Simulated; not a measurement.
# Property card for SbSI

SbSI:
```xyz
12
Lattice="8.2925 0.0000 0.0000 0.0000 4.0139 0.0000 0.0000 0.0000 9.9368" Properties=species:S:1:pos:R:3 pbc="T T T"
Sb     5.2037     3.0104     3.7326
Sb     3.0888     1.0035     6.2042
Sb     7.2351     1.0035     8.7010
Sb     1.0574     3.0104     1.2358
S      6.9739     3.0104     0.4846
S      1.3186     1.0035     9.4522
S      5.4648     1.0035     5.4530
S      2.8277     3.0104     4.4838
I      0.0923     3.0104     6.6496
I      8.2002     1.0035     3.2872
I      4.0540     1.0035     1.6812
I      4.2385     3.0104     8.2556
```

Space group Pnma (No. 62); conventional cell a = 8.293 Å, b = 4.014 Å, c = 9.937 Å, α = β = γ = 90.00°.

Method: DFT-LDA with PAW potentials. Geometry: relaxed at this level of theory. Other levels are named where they apply.

Cell and energy:

Volume per atom: 27.56 Å³
Density: 5.64 g/cm³
Formation energy from the elements (no fitted shifts): -0.35 eV/atom

Electronic structure:

- Band gap = 1.41 eV (indirect)
- Valence-band maximum = on the Y–Γ line, 58 % of the way from Y (k = 0.000, 0.208, 0.000 in fractions of the reciprocal vectors)
- Conduction-band minimum = off the standard path, at k = (0.292, 0.000, 0.432) in fractions of the reciprocal vectors
- Smallest direct gap on the standard path = 1.52 eV
- Electron effective mass = 0.17, 0.25, 0.85 mₑ (principal values)
- Hole effective mass = 0.24, 0.48, 4.6 mₑ (principal values)
- HSE06 gap on the LDA cell = 2.14 eV

Mechanics:

* **Bulk modulus (Birch–Murnaghan fit)**: 23.7 GPa
* **Pressure derivative B′**: 8.4
* **Elastic constants (relaxed ions, GPa)**: C11 = 40.9, C22 = 70.6, C33 = 36.2, C12 = 16.1, C13 = 11.3, C23 = 22.3, C44 = 27.8, C55 = 6.9, C66 = 13.3
* **Mechanical stability**: stable (all eigenvalues of C positive)
* **Hill bulk and shear moduli**: 25.9 and 14.4 GPa
* **Young's modulus**: 36.5 GPa
* **Poisson's ratio**: 0.26
* **Debye temperature from the elastic constants**: 175 K

Charges:

* **Bader charges**: Sb +1.08, S -0.73, I -0.35 e

Measured values beside these (the calculation is for a static lattice, so differences also hold thermal and zero-point effects unless the basis says static lattice):

| quantity | measured | LDA | basis and source |
|---|---|---|---|
| gap (eV) | 1.88 | 1.41 (no spin–orbit coupling); HSE06 2.14 | indirect; temperature not stated; as given in Keith T. Butler, Jarvist M. Frost, Aron Walsh, Energy & Environmental Science (2014), arXiv:1412.6929 |

The workflow started from a Materials Project entry (that database holds measured and hypothetical structures alike); the Crystallography Open Database files this formula in space group No. 62, but the cells were not matched. Whether it is the stable phase at ambient conditions was not checked. The LDA relaxation kept the symmetry of its start; its stability against distortions is not shown here. A crystal of weakly bound chains computed without a dispersion correction: the cell and the soft elastic constants depend strongly on that. The references are the lowest solids computed at this level, not always the standard phases. Scalar-relativistic: spin–orbit coupling is off unless named, which matters more the heavier the elements.

Potentials: the later of the program's two PAW sets.
